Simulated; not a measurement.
According to DFT-LDA with PAW potentials, WSe₂ in the hexagonal phase (P6_3/mmc; W on 2c, Se on 4f) relaxes to a = 3.250 Å, c = 12.818 Å. W has 6 nearest neighbours from 2.51 Å (trigonal prismatic); Se has 3 nearest neighbours from 2.51 Å (trigonal pyramidal). Against the elements it lies at -609 meV/atom, with no fitted shifts.

It is gapped at this level: 0.86 eV (indirect). The valence maximum lies at Γ and the conduction minimum on the K–Γ line, 45 % of the way from K (6 equivalent valleys). Electrons at the band edge weigh 0.39, 0.42, 0.50 mₑ (principal values). The hole mass is 0.75, 0.75, 1.2 mₑ (principal values).

The relaxed-ion elastic constants in GPa are C11 = 211, C12 = 40.4, C13 = 12.3, C33 = 51.8, C44 = 20.9. The elastic constants imply a Debye temperature near 256 K. Perturbation theory gives ε∞ = 15.3 (xx = yy), 8.06 (zz). Letting the ions move raises it to ε0 = 15.6 (xx = yy), 8.15 (zz). Born charges are W -1.21, Se +0.60 e. The phonon dispersion is stable (no imaginary branch). Without the LO–TO term the highest mode at Γ lies at 310 cm^-1.

Measured, for comparison: gap (eV) 1.20 [bulk 2H; room temperature; as given in Carlos M. O. Bastos, Rafael Besse, Juarez L. F. Da Silva et al., Physical Review Materials (2019), arXiv:1903.08112] against 0.86 (no spin–orbit coupling); a (Å) 3.282 [room temperature; 300 K; as given in arXiv:1605.07067] against 3.250; c (Å) 12.960 [room temperature; 300 K; as given in arXiv:1605.07067] against 12.818. The calculation is for a static lattice.

Symmetry was held in the LDA relaxation. The run is not spin-polarised. A crystal of weakly bound layers computed without a dispersion correction: the cell and the soft elastic constants depend strongly on that. The references are the lowest solids computed at this level, not always the standard phases. Scalar-relativistic: spin–orbit coupling is off unless named, which matters more the heavier the elements.

Potentials: the later of the program's two PAW sets.
